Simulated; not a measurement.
According to r²SCAN (plane waves, PAW), Li$_{2}$Se in the anti-fluorite structure (Fm-3m) relaxes to a = 5.985 Å. Li has 4 nearest neighbours from 2.59 Å (tetrahedral); Se has 8 nearest neighbours from 2.59 Å (cubic). Against the elements it lies at -1.43 eV/atom, with no fitted shifts.

It is gapped at this level: 3.48 eV (indirect). The valence maximum lies at Γ and the conduction minimum at X (3 equivalent valleys). The screened hybrid HSE06 puts the gap at 3.82 eV. Gap from r²SCAN with spin–orbit coupling: 3.35 eV. The electron mass is 0.31, 0.31, 0.60 mₑ (principal values).

An equation-of-state fit gives a bulk modulus of 353 kbar. Bader charges are Li +0.88, Se -1.76 e.

Measured, for comparison: a (Å) 6.002 [temperature not stated; as given in Syrotyuk, Shved, Condensed Matter Physics (2015), arXiv:1510.06546] against 5.985; ΔH_f (eV/atom) -1.45 [room temperature; 298 K; as given in Yubo Zhang, Daniil A. Kitchaev, Julia Yang et al., npj Computational Materials (2018), doi:10.1038/s41524-018-0065-z] against -1.43. The calculation is for a static lattice.

The cell was relaxed with r²SCAN under the symmetry of its start. The references are the lowest solids computed at this level, not always the standard phases. Scalar-relativistic: spin–orbit coupling is off unless named, which matters more the heavier the elements.

Potentials: the later of the program's two PAW sets.
